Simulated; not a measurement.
**AlH₃O (triplet): correlated methods under varied settings at distance Al1–H4 along a hydrogen transfer = 1.586 Å**

What do other methods and options give for AlH₃O (triplet) at this geometry, and how long do they take?

Method: the settings change from run to run; program: unnamed code, Gaussian basis.

13 further runs of the same task are left out: 9 for a known fault of the program, 1 for a mislabelled method, 3 that didn't finish.

### 1 The system

The geometry derives from fragments relaxed apart (PBE0/def2-TZVP) and kept rigid, so it is no stationary point. A hydrogen atom is moved between rigid fragments.

5 atoms, charge 0, spin multiplicity 3.

Atoms are counted from 1 here; the program's logs count them from 0.

Bond lengths: Al1–H2 1.586 Å, Al1–H3 1.586 Å, Al1–H4 1.586 Å. Angles: H2–Al1–H3 120.0°, H2–Al1–H4 120.0°, H3–Al1–H4 120.0°.

### 2 MP2 on UHF/cc-pVDZ

Contents of in.yaml:

```yaml
crystal:
  periodic: [false, false, false]
  atoms:
    - {symbol: Al, position_ang: [-1.031159, 0.000000, 0.000000]}
    - {symbol: H, position_ang: [-1.824083, 1.373384, 0.000000]}
    - {symbol: H, position_ang: [-1.824083, -1.373384, 0.000000]}
    - {symbol: H, position_ang: [0.554688, 0.000000, 0.000000]}
    - {symbol: O, position_ang: [1.933841, 0.000000, 0.000000]}
basis:
  gaussian: {orbitals: cc-pVDZ}
magnetization: {spin_polarized: true, initial_magnetization: 2}
correlation: {method: mp2, electrons: outside_noble_gas}
scf: {lower_state_search: off}
```

Command:

```console
> dft run in.yaml --threads 1 --pin off --events-out ev --progress --plain --max-ram 2393MiB
```

The program printed:

```text
Functional definition: HF
  name "HF"
  cite "Fock, Z. Phys. 61, 126 (1930) doi:10.1007/BF01340294"
  parent pbe
  exchange = exact_x
  correlation = 0
these checks for a lower state are left out or cut short: stability, starts, cluster_reference, orbital_swaps, neighbouring_geometries, increment
439 factors; integrals over basis functions are off by at most 1.3e-3 eV
mean field evaluation 1: about -8660.8218 eV, gradient 1.6e1 eV
mean field evaluation 2: about -8660.8485 eV, gradient 1.6e1 eV
mean field evaluation 4: about -8663.5017 eV, gradient 3.1e0 eV
mean field evaluation 8: about -8663.7453 eV, gradient 2.5e-1 eV
mean field evaluation 16: about -8663.7471 eV, gradient 3.3e-6 eV
mean field -8663.74709674 eV, -318.3868333064 hartree, gradient 3.3e-6 eV, S^2 2.027921; 0 other end points of the search recorded, 0 dependent functions left out
6 core orbitals not correlated: weight in the atoms' cores, before any rotation towards them, 1.000 or more for the frozen orbitals, at most 0.000 for the correlated occupied ones
reference -8663.74709674 eV, -318.3868333064 hartree; 7, 5 occupied and 34, 36 virtual orbitals, 439 factors
second order -5.37564093 eV of doubles, -0.00000000 eV of singles
Total energy: -8669.12273766 eV, -318.5843844667 hartree
Checks for a lower state left out: stability, starts, cluster_reference, orbital_swaps, neighbouring_geometries, increment
```

Wall time 0.12 s (1 thread of AMD EPYC 9R45, shared host).

From the report: ⟨S²⟩ of the determinant 2.028 (pure triplet: 2.00).

### 3 BCCD(T) on UHF/6-31G*

Changes to in.yaml since step 2:

```diff
@@ -9,5 +9,6 @@
 basis:
-  gaussian: {orbitals: cc-pVDZ}
+  gaussian: {orbitals: "6-31G*"}
 magnetization: {spin_polarized: true, initial_magnetization: 2}
-correlation: {method: mp2, electrons: outside_noble_gas}
+hamiltonian: {pseudopotentials: {relativity: scalar}}
+correlation: {method: bccd_t, electrons: valence}
 scf: {lower_state_search: off}
```

Launched as before.

The program printed:

```text
Functional definition: HF
  name "HF"
  cite "Fock, Z. Phys. 61, 126 (1930) doi:10.1007/BF01340294"
  parent pbe
  exchange = exact_x
  correlation = 0
these checks for a lower state are left out or cut short: stability, starts, cluster_reference, orbital_swaps, neighbouring_geometries, increment
386 factors; integrals over basis functions are off by at most 1.0e-3 eV
mean field evaluation 1: about -8671.7579 eV, gradient 1.7e1 eV
mean field evaluation 2: about -8671.7718 eV, gradient 1.7e1 eV
mean field evaluation 4: about -8674.9451 eV, gradient 3.2e0 eV
mean field evaluation 8: about -8675.2077 eV, gradient 2.4e-1 eV
mean field -8675.20916927 eV, -318.8080567026 hartree, gradient 7.0e-6 eV, S^2 2.028684; 0 other end points of the search recorded, 0 dependent functions left out
6 core orbitals not correlated: weight in the atoms' cores, before any rotation towards them, 1.000 or more for the frozen orbitals, at most 0.000 for the correlated occupied ones
reference -8675.20916927 eV, -318.8080567026 hartree; 7, 5 occupied and 27, 29 virtual orbitals, 386 factors
second order -4.54955983 eV of doubles, -0.00000000 eV of singles
cycle   1  -5.21318093 eV  change   -6.6e-1 eV  update   6.9e-2
cycle   2  -5.51421333 eV  change   -3.0e-1 eV  update   3.2e-2
cycle   3  -5.54409501 eV  change   -3.0e-2 eV  update   1.7e-2
cycle   4  -5.53976511 eV  change    4.3e-3 eV  update   9.9e-3
cycle   5  -5.53633119 eV  change    3.4e-3 eV  update   4.5e-3
cycle   6  -5.53662223 eV  change   -2.9e-4 eV  update   1.6e-3
cycle   7  -5.53657614 eV  change    4.6e-5 eV  update   4.8e-4
cycle   8  -5.53656556 eV  change    1.1e-5 eV  update   1.9e-4
cycle   9  -5.53659146 eV  change   -2.6e-5 eV  update   7.7e-5
cycle  10  -5.53656794 eV  change    2.4e-5 eV  update   3.2e-5
cycle  11  -5.53656446 eV  change    3.5e-6 eV  update   1.4e-5
perturbative correction -0.09458714 eV, -0.0034760131 hartree
Total energy: -8680.84032086 eV, -319.0149977068 hartree
Relativity: scalar
Checks for a lower state left out: stability, starts, cluster_reference, orbital_swaps, neighbouring_geometries, increment
```

Run time: 0.48 s. Hardware: 1 thread of AMD EPYC 9R45, shared host.

From the report: ⟨S²⟩ of the determinant 2.029 (pure triplet: 2.00); correlation -5.6312 eV; largest double amplitude 0.05.

### 4 CCSD(T) on ROHF/cc-pVDZ

Changes to in.yaml since step 3:

```diff
@@ -9,6 +9,4 @@
 basis:
-  gaussian: {orbitals: "6-31G*"}
-magnetization: {spin_polarized: true, initial_magnetization: 2}
-hamiltonian: {pseudopotentials: {relativity: scalar}}
-correlation: {method: bccd_t, electrons: valence}
-scf: {lower_state_search: off}
+  gaussian: {orbitals: cc-pVDZ}
+magnetization: {spin_polarized: false, initial_magnetization: 2}
+correlation: {method: ccsd_t, electrons: valence, diis_vectors: 1}
```

Launched as before.

The program printed:

```text
Functional definition: HF
  name "HF"
  cite "Fock, Z. Phys. 61, 126 (1930) doi:10.1007/BF01340294"
  parent pbe
  exchange = exact_x
  correlation = 0
439 factors; integrals over basis functions are off by at most 1.3e-3 eV
mean field evaluation 1: about -8645.3434 eV, gradient 5.1e1 eV
mean field evaluation 2: about -8645.3622 eV, gradient 5.1e1 eV
mean field evaluation 4: about -8652.3535 eV, gradient 2.9e1 eV
mean field evaluation 8: about -8663.4217 eV, gradient 1.8e0 eV
mean field evaluation 16: about -8663.4673 eV, gradient 1.4e-6 eV
mean field evaluation 32: about -8663.4666 eV, gradient 3.2e-1 eV
mean field evaluation 64: about -8658.2956 eV, gradient 7.0e0 eV
mean field evaluation 96: about -8663.4672 eV, gradient 1.4e-1 eV
mean field evaluation 128: about -8663.4628 eV, gradient 1.9e-2 eV
mean field evaluation 160: about -8663.4581 eV, gradient 3.9e-3 eV
mean field evaluation 192: about -8657.7525 eV, gradient 1.4e1 eV
mean field evaluation 224: about -8656.5676 eV, gradient 4.3e0 eV
mean field evaluation 256: about -8662.2209 eV, gradient 1.7e-1 eV
mean field evaluation 288: about -8658.9565 eV, gradient 1.0e-1 eV
mean field evaluation 320: about -8663.4581 eV, gradient 1.1e-2 eV
mean field evaluation 352: about -8654.6586 eV, gradient 1.3e-1 eV
mean field evaluation 384: about -8652.9473 eV, gradient 2.0e0 eV
mean field evaluation 416: about -8653.2586 eV, gradient 1.6e1 eV
mean field evaluation 448: about -8663.4571 eV, gradient 1.2e0 eV
mean field evaluation 480: about -8658.9561 eV, gradient 2.4e-1 eV
mean field evaluation 512: about -8656.4159 eV, gradient 2.2e-2 eV
mean field evaluation 544: about -8656.7121 eV, gradient 1.5e-1 eV
mean field evaluation 576: about -8656.7353 eV, gradient 3.5e-1 eV
mean field evaluation 608: about -8655.2343 eV, gradient 5.0e-2 eV
mean field evaluation 640: about -8654.6758 eV, gradient 1.0e0 eV
mean field evaluation 672: about -8654.6672 eV, gradient 6.9e-2 eV
mean field evaluation 704: about -8654.7449 eV, gradient 8.3e-3 eV
mean field evaluation 736: about -8654.8129 eV, gradient 1.5e1 eV
mean field evaluation 768: about -8653.0023 eV, gradient 1.1e1 eV
mean field evaluation 800: about -8652.4375 eV, gradient 2.3e-1 eV
mean field evaluation 832: about -8658.9348 eV, gradient 3.6e-2 eV
mean field evaluation 864: about -8663.4673 eV, gradient 1.0e-3 eV
mean field evaluation 896: about -8654.6627 eV, gradient 1.1e-1 eV
mean field evaluation 928: about -8656.4214 eV, gradient 4.9e-4 eV
mean field evaluation 960: about -8655.0407 eV, gradient 5.5e0 eV
mean field evaluation 992: about -8658.4329 eV, gradient 1.0e-3 eV
mean field evaluation 1024: about -8663.4673 eV, gradient 4.0e-3 eV
mean field evaluation 1056: about -8650.4467 eV, gradient 3.2e1 eV
mean field evaluation 1088: about -8655.1339 eV, gradient 5.6e-2 eV
mean field evaluation 1120: about -8654.5538 eV, gradient 2.1e-1 eV
mean field evaluation 1152: about -8654.5476 eV, gradient 1.2e-3 eV
mean field -8663.46731810 eV, -318.3765516310 hartree, gradient 1.7e-6 eV, S^2 2.000000; 16 other end points of the search recorded, 0 dependent functions left out
mean field evaluation 1184: about -8663.7456 eV, gradient 9.6e-3 eV
mean field evaluation 1216: about -8663.7372 eV, gradient 8.1e-1 eV
mean field evaluation 1248: about -8663.3312 eV, gradient 8.5e0 eV
determinant -8663.46731810 eV, -318.3765516310 hartree, with singles and doubles -8670.22552717 eV, -318.6249112337 hartree
determinant -8663.45814492 eV, -318.3762145230 hartree, with singles and doubles -8670.21747582 eV, -318.6246153518 hartree
determinant -8662.22109051 eV, -318.3307536120 hartree, with singles and doubles -8668.55921057 eV, -318.5636752278 hartree
determinant -8658.95660969 eV, -318.2107861546 hartree, with singles and doubles -8666.84462683 eV, -318.5006654378 hartree
determinant -8663.46731810 eV, -318.3765516310 hartree, with singles and doubles -8670.22780781 eV, -318.6249950456 hartree
determinant -8663.45814492 eV, -318.3762145230 hartree, with singles and doubles -8670.21924470 eV, -318.6246803570 hartree
6 core orbitals not correlated: weight in the atoms' cores, before any rotation towards them, 1.000 or more for the frozen orbitals, at most 0.000 for the correlated occupied ones
reference -8663.46731810 eV, -318.3765516310 hartree; 7, 5 occupied and 34, 36 virtual orbitals, 439 factors
second order -5.47614176 eV of doubles, -0.16443591 eV of singles
cycle   1  -6.76048169 eV  change    8.0e-6 eV  update   3.3e-6
perturbative correction -0.09813906 eV, -0.0036065439 hartree
Total energy: -8670.32593884 eV, -318.6286012944 hartree
```

It took 3 s on 1 thread of AMD EPYC 9R45, shared host.

From the report: correlation -6.8586 eV; T1 0.035; largest double amplitude 0.05.

### 5 CCSD(T) on ROHF/STO-3G

Changes to in.yaml since step 4:

```diff
@@ -9,4 +9,5 @@
 basis:
-  gaussian: {orbitals: cc-pVDZ}
+  gaussian: {orbitals: STO-3G}
 magnetization: {spin_polarized: false, initial_magnetization: 2}
-correlation: {method: ccsd_t, electrons: valence, diis_vectors: 1}
+correlation: {method: ccsd_t, electrons: all}
+scf: {lower_state_search: full}
```

The command is unchanged.

The program printed:

```text
Functional definition: HF
  name "HF"
  cite "Fock, Z. Phys. 61, 126 (1930) doi:10.1007/BF01340294"
  parent pbe
  exchange = exact_x
  correlation = 0
196 factors; integrals over basis functions are off by at most 3.7e-5 eV
mean field evaluation 1: about -8532.9567 eV, gradient 3.3e1 eV
mean field evaluation 2: about -8533.0058 eV, gradient 3.3e1 eV
mean field evaluation 4: about -8552.5755 eV, gradient 1.9e1 eV
mean field evaluation 8: about -8557.2931 eV, gradient 4.3e-1 eV
mean field evaluation 16: about -8557.2869 eV, gradient 1.1e-2 eV
mean field evaluation 32: about -8555.7586 eV, gradient 1.1e1 eV
mean field evaluation 64: about -8556.2963 eV, gradient 5.0e-2 eV
mean field evaluation 96: about -8557.3014 eV, gradient 6.2e-3 eV
mean field evaluation 128: about -8557.2860 eV, gradient 2.2e-4 eV
mean field evaluation 160: about -8541.1158 eV, gradient 2.5e0 eV
mean field evaluation 192: about -8507.5224 eV, gradient 3.4e1 eV
mean field evaluation 224: about -8555.6341 eV, gradient 1.0e1 eV
mean field evaluation 256: about -8557.2962 eV, gradient 1.3e-3 eV
mean field evaluation 288: about -8557.2962 eV, gradient 1.8e-6 eV
mean field evaluation 320: about -8556.2963 eV, gradient 3.8e-4 eV
mean field evaluation 352: about -8547.6230 eV, gradient 6.6e-3 eV
mean field evaluation 384: about -8550.0433 eV, gradient 3.6e-3 eV
mean field evaluation 416: about -8546.0086 eV, gradient 1.7e-2 eV
mean field evaluation 448: about -8547.8158 eV, gradient 6.5e-3 eV
mean field evaluation 480: about -8545.7752 eV, gradient 6.2e-1 eV
mean field evaluation 512: about -8542.4096 eV, gradient 1.5e-3 eV
mean field evaluation 544: about -8541.1639 eV, gradient 2.7e-3 eV
mean field evaluation 576: about -8550.0430 eV, gradient 1.1e-1 eV
mean field evaluation 608: about -8557.2962 eV, gradient 5.6e-3 eV
mean field -8557.29615552 eV, -314.4748333718 hartree, gradient 1.9e-6 eV, S^2 2.000000; 23 other end points of the search recorded, 0 dependent functions left out
mean field evaluation 640: about -8557.4170 eV, gradient 1.9e-4 eV
mean field evaluation 672: about -8557.4170 eV, gradient 4.1e-3 eV
determinant -8557.29615552 eV, -314.4748333718 hartree, with singles and doubles -8559.17056639 eV, -314.5437167006 hartree
determinant -8557.28597433 eV, -314.4744592197 hartree, with singles and doubles -8559.15979610 eV, -314.5433208999 hartree
determinant -8556.29627162 eV, -314.4380883161 hartree, with singles and doubles -8558.02228224 eV, -314.5015180366 hartree
determinant -8550.04281571 eV, -314.2082780500 hartree, with singles and doubles -8553.54757954 eV, -314.3370757452 hartree
determinant -8557.29615552 eV, -314.4748333718 hartree, with singles and doubles -8559.17096936 eV, -314.5437315094 hartree
determinant -8557.28597433 eV, -314.4744592197 hartree, with singles and doubles -8559.16020207 eV, -314.5433358188 hartree
mean field evaluation 704: about -8557.2440 eV, gradient 2.6e-2 eV
reference -8557.29615552 eV, -314.4748333718 hartree; 13, 11 occupied and 4, 6 virtual orbitals, 196 factors
second order -1.24754510 eV of doubles, -0.04670501 eV of singles
cycle   1  -1.87481579 eV  change   -2.0e-6 eV  update   3.5e-6
perturbative correction -0.02255216 eV, -0.0008287766 hartree
Total energy: -8559.19352347 eV, -314.5445603578 hartree
```

It took 0.54 s on 1 thread of AMD EPYC 9R45, shared host.

From the report: correlation -1.8974 eV; T1 0.014; largest double amplitude 0.07.

### 6 CCSD(T) on ROHF/cc-pVDZ

Changes to in.yaml since step 5:

```diff
@@ -9,5 +9,5 @@
 basis:
-  gaussian: {orbitals: STO-3G}
+  gaussian: {orbitals: cc-pVDZ}
 magnetization: {spin_polarized: false, initial_magnetization: 2}
-correlation: {method: ccsd_t, electrons: all}
-scf: {lower_state_search: full}
+hamiltonian: {pseudopotentials: {relativity: none}}
+correlation: {method: ccsd_t, electrons: outside_noble_gas}
```

The command is unchanged.

The program printed:

```text
Functional definition: HF
  name "HF"
  cite "Fock, Z. Phys. 61, 126 (1930) doi:10.1007/BF01340294"
  parent pbe
  exchange = exact_x
  correlation = 0
439 factors; integrals over basis functions are off by at most 1.3e-3 eV
mean field evaluation 1: about -8645.3434 eV, gradient 5.1e1 eV
mean field evaluation 2: about -8645.3622 eV, gradient 5.1e1 eV
mean field evaluation 4: about -8652.3535 eV, gradient 2.9e1 eV
mean field evaluation 8: about -8663.4217 eV, gradient 1.8e0 eV
mean field evaluation 16: about -8663.4673 eV, gradient 1.4e-6 eV
mean field evaluation 32: about -8663.4666 eV, gradient 3.2e-1 eV
mean field evaluation 64: about -8658.2956 eV, gradient 7.0e0 eV
mean field evaluation 96: about -8663.4672 eV, gradient 1.4e-1 eV
mean field evaluation 128: about -8663.4628 eV, gradient 1.9e-2 eV
mean field evaluation 160: about -8663.4581 eV, gradient 3.9e-3 eV
mean field evaluation 192: about -8657.7525 eV, gradient 1.4e1 eV
mean field evaluation 224: about -8656.5676 eV, gradient 4.3e0 eV
mean field evaluation 256: about -8662.2209 eV, gradient 1.7e-1 eV
mean field evaluation 288: about -8658.9565 eV, gradient 1.0e-1 eV
mean field evaluation 320: about -8663.4581 eV, gradient 1.1e-2 eV
mean field evaluation 352: about -8654.6586 eV, gradient 1.3e-1 eV
mean field evaluation 384: about -8652.9473 eV, gradient 2.0e0 eV
mean field evaluation 416: about -8653.2586 eV, gradient 1.6e1 eV
mean field evaluation 448: about -8663.4571 eV, gradient 1.2e0 eV
mean field evaluation 480: about -8658.9561 eV, gradient 2.4e-1 eV
mean field evaluation 512: about -8656.4159 eV, gradient 2.2e-2 eV
mean field evaluation 544: about -8656.7121 eV, gradient 1.5e-1 eV
mean field evaluation 576: about -8656.7353 eV, gradient 3.5e-1 eV
mean field evaluation 608: about -8655.2343 eV, gradient 5.0e-2 eV
mean field evaluation 640: about -8654.6758 eV, gradient 1.0e0 eV
mean field evaluation 672: about -8654.6672 eV, gradient 6.9e-2 eV
mean field evaluation 704: about -8654.7449 eV, gradient 8.3e-3 eV
mean field evaluation 736: about -8654.8129 eV, gradient 1.5e1 eV
mean field evaluation 768: about -8653.0023 eV, gradient 1.1e1 eV
mean field evaluation 800: about -8652.4375 eV, gradient 2.3e-1 eV
mean field evaluation 832: about -8658.9348 eV, gradient 3.6e-2 eV
mean field evaluation 864: about -8663.4673 eV, gradient 1.0e-3 eV
mean field evaluation 896: about -8654.6627 eV, gradient 1.1e-1 eV
mean field evaluation 928: about -8656.4214 eV, gradient 4.9e-4 eV
mean field evaluation 960: about -8655.0407 eV, gradient 5.5e0 eV
mean field evaluation 992: about -8658.4329 eV, gradient 1.0e-3 eV
mean field evaluation 1024: about -8663.4673 eV, gradient 4.0e-3 eV
mean field evaluation 1056: about -8650.4467 eV, gradient 3.2e1 eV
mean field evaluation 1088: about -8655.1339 eV, gradient 5.6e-2 eV
mean field evaluation 1120: about -8654.5538 eV, gradient 2.1e-1 eV
mean field evaluation 1152: about -8654.5476 eV, gradient 1.2e-3 eV
mean field -8663.46731810 eV, -318.3765516310 hartree, gradient 1.7e-6 eV, S^2 2.000000; 16 other end points of the search recorded, 0 dependent functions left out
mean field evaluation 1184: about -8663.7456 eV, gradient 9.6e-3 eV
mean field evaluation 1216: about -8663.7372 eV, gradient 8.1e-1 eV
mean field evaluation 1248: about -8663.3312 eV, gradient 8.5e0 eV
determinant -8663.46731810 eV, -318.3765516310 hartree, with singles and doubles -8670.22552717 eV, -318.6249112337 hartree
determinant -8663.45814492 eV, -318.3762145230 hartree, with singles and doubles -8670.21747582 eV, -318.6246153518 hartree
determinant -8662.22109051 eV, -318.3307536120 hartree, with singles and doubles -8668.55921057 eV, -318.5636752278 hartree
determinant -8658.95660969 eV, -318.2107861546 hartree, with singles and doubles -8666.84462683 eV, -318.5006654378 hartree
determinant -8663.46731810 eV, -318.3765516310 hartree, with singles and doubles -8670.22780781 eV, -318.6249950456 hartree
determinant -8663.45814492 eV, -318.3762145230 hartree, with singles and doubles -8670.21924470 eV, -318.6246803570 hartree
6 core orbitals not correlated: weight in the atoms' cores, before any rotation towards them, 1.000 or more for the frozen orbitals, at most 0.000 for the correlated occupied ones
reference -8663.46731810 eV, -318.3765516310 hartree; 7, 5 occupied and 34, 36 virtual orbitals, 439 factors
second order -5.47614176 eV of doubles, -0.16443591 eV of singles
cycle   1  -6.76048169 eV  change    8.0e-6 eV  update   3.3e-6
perturbative correction -0.09813906 eV, -0.0036065439 hartree
Total energy: -8670.32593884 eV, -318.6286012944 hartree
```

Wall time 3 s (1 thread of AMD EPYC 9R45, shared host).

From the report: correlation -6.8586 eV; T1 0.035; largest double amplitude 0.05.

(Part 1 of 2 ends here.)
